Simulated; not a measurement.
# How well does each level of theory give the band gap of rock-salt LiI?

Reference value: 6.4 eV (measured, temperature not stated, not corrected to a static lattice, our sources range from 6.10 to 6.40; as tabulated in Aguado et al. (1998), arXiv:cond-mat/9809176).

```csv
level (code),value (eV),difference (eV)
LDA+SOC,3.68 (direct),-2.72
PBE+SOC,3.92 (direct),-2.48
PBEsol+SOC,3.77 (direct),-2.63
r²SCAN+SOC,4.66 (indirect),-1.74
HSE06+SOC,4.91 (direct),-1.49
G0W0@PBE+SOC,5.64,-0.76
```

Closest of the ranked levels: G0W0@PBE+SOC (-0.76 eV). Farthest off among them: LDA+SOC (-2.72 eV). All 6 levels lie below the reference.

Semilocal Kohn–Sham gaps run low as a rule, and all computed gaps are for a static lattice, while measured ones hold electron–phonon shifts unless said otherwise.  G0W0@PBE+SOC: spin–orbit coupling enters as the shift of the gap found with a semilocal functional. Values are at the measured cell. Cutoffs and k meshes differ between the levels. The program's density-functional and Hartree–Fock values are scalar-relativistic unless marked +SOC, with PAW data made under PBE.

Differences are worked out from the printed values.

The program is a quantum-chemistry and plane-wave code.
